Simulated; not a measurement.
Results of r²SCAN (plane waves, PAW) for rock-salt BaSe.

Settings: plane-wave cutoff 560 eV, 10×10×10 k mesh, Fermi–Dirac smearing 0.01 eV, scalar-relativistic PAW data made under PBE.

Response to compression and expansion:

```tsv
V (Å³/atom)	P (GPa)	direct gap at Γ (eV)	smallest gap on the k mesh (eV)
34.509	2.74	3.981	2.287
35.243	1.73	3.876	2.323
35.977	0.82	3.775	2.357
36.712	0.00	3.679	2.387
37.446	-0.73	3.587	2.415
38.180	-1.39	3.498	2.441
38.914	-1.98	3.413	2.464
```

The fundamental gap (2.39 eV at the equilibrium volume, with added k points) lies elsewhere than Γ–Γ.

Measured, for comparison: band gap 3.42 eV (2 K, no zero-point or thermal correction, indirect Γ–X, single crystal, as cited; as tabulated in Sobolev et al. (2017), doi:10.1007/s10812-017-0427-1).

Spin–orbit coupling is not included.

The program is a quantum-chemistry and plane-wave code.
